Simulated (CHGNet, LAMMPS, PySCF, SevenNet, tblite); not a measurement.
**How well does each level of theory give the cohesive energy of rock-salt NaF?**

Reference value: 3.97 eV/atom (measured, static lattice: zero-point vibration energy added; as tabulated in Mejia-Rodriguez and Trickey (2018), arXiv:1807.09216).

```tsv
level (code)	value (eV/atom)	cell (Å³/atom)
EIM (LAMMPS)	3.88	12.27
GFN1-xTB (tblite)	4.45	12.86
CHGNet 0.3.0 (CHGNet)	___	12.99
SevenNet-0 (SevenNet)	3.40	12.93
Hartree–Fock (PySCF)	2.92 ± 0.04	12.24
```

Fill in the missing entries.


- CHGNet 0.3.0 (CHGNet), value (eV/atom): 3.68

Errors against the reference: EIM -0.09 eV/atom, GFN1-xTB +0.48 eV/atom, CHGNet 0.3.0 -0.29 eV/atom, SevenNet-0 -0.57 eV/atom, Hartree–Fock -1.05 eV/atom.

A ± on a computed value is a rough bar: the spread of its extrapolation, a floor set from checks against published values, or a statistical error. GFN1-xTB: the free atoms are run in the same model without spin. GFN1-xTB: the method was fitted mainly to molecules. GFN1-xTB: the run uses a supercell at the zone centre in place of a k mesh. CHGNet 0.3.0, SevenNet-0: free atoms can lie outside what these potentials were trained on. CHGNet 0.3.0: the energies of CHGNet 0.3.0 hold corrections fitted to measured formation enthalpies. Each level is taken at its own relaxed cell.

Empirical potentials (EIM) are fitted to chosen data, which need not cover the solid at hand: agreement can be built in, and what lay outside the fit can be far off. Machine-learned potentials (CHGNet 0.3.0, SevenNet-0) are trained on DFT data, which may include these solids.

Differences are worked out from the printed values.
